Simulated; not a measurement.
## Lattice parameter a of some elemental metals

Method: PBEsol (PAW). References are measured values corrected to a static lattice or taken at low temperature (these still hold zero-point motion). The table is a random draw of 14 from 25 solids with such references.

Values in Å.

```json
[
 {"solid": "fcc Pb", "reference": "4.902", "PBEsol": "4.933", "error (%)": "+0.63"},
 {"solid": "fcc Pt", "reference": "3.913", "PBEsol": "3.918", "error (%)": "+0.13"},
 {"solid": "fcc Au", "reference": "4.062", "PBEsol": "4.083", "error (%)": "+0.52"},
 {"solid": "fcc Al", "reference": "4.018", "PBEsol": "4.014", "error (%)": "-0.10"},
 {"solid": "fcc Ni", "reference": "3.508", "PBEsol": "3.463", "error (%)": "-1.28"},
 {"solid": "bcc Fe", "reference": "2.853", "PBEsol": "2.788", "error (%)": "-2.28"},
 {"solid": "bcc Ba", "reference": "4.995", "PBEsol": "4.881", "error (%)": "-2.28"},
 {"solid": "bcc K", "reference": "5.212", "PBEsol": "5.215", "error (%)": "+0.06"},
 {"solid": "bcc Cr (run non-magnetic)", "reference": "2.877", "PBEsol": "2.815", "error (%)": "-2.16"},
 {"solid": "fcc Rh", "reference": "3.794", "PBEsol": "3.780", "error (%)": "-0.37"},
 {"solid": "bcc Li", "reference": "3.449", "PBEsol": "3.434", "error (%)": "-0.43"},
 {"solid": "bcc Rb", "reference": "5.576", "PBEsol": "5.569", "error (%)": "-0.13"},
 {"solid": "fcc Ca", "reference": "5.553", "PBEsol": "5.455", "error (%)": "-1.76"},
 {"solid": "fcc Ir", "reference": "3.831", "PBEsol": "3.830", "error (%)": "-0.03"}
]
```

Over these 14 solids the mean error is -0.68 %, the mean absolute error 0.87 % (median 0.48 %), and the worst cases bcc Fe and bcc Ba, both at -2.28 %; the value is below the reference in 10 of 14 cases. Over all 25 the mean error is -0.72 % and the mean absolute error 0.83 % (median 0.51 %).

All these references are brought to a static lattice.

Spin–orbit coupling is left out, also for the solids with elements from indium on (fcc Pb, fcc Pt, fcc Au, bcc Ba, fcc Ir); its size isn't shown.

Differences are worked out from the printed values.

Caveats: bcc Cr was run non-magnetic, while the real metal has an antiferromagnetic spin-density wave at low temperature, so its error isn't that of PBEsol's magnetic state. The program's density-functional and Hartree–Fock values are scalar-relativistic unless marked +SOC, with PAW data made under PBE.

The program's runs of these crystals have no spin polarisation, but for fcc Ni, bcc Fe.

Density-functional runs with spin start from parallel moments for fcc Ni, parallel moments for bcc Fe.

Not in this set, of the elemental metals with a reference value in our tables and a result at some level: 19 for a reference at room or unstated temperature (hcp Be, hcp Cd, hcp Co, hcp Hf, body-centred tetragonal In and 14 more). These can be a level's worst cases. Values held back for tests aren't counted. Layered and molecular crystals are counted apart. The metals Ce to Yb are counted apart.

References as tabulated in Mejia-Rodriguez and Trickey (2018), arXiv:1807.09216; Csonka et al. (2009), arXiv:0903.4037; Levämäki et al. (2014), arXiv:1402.3671.
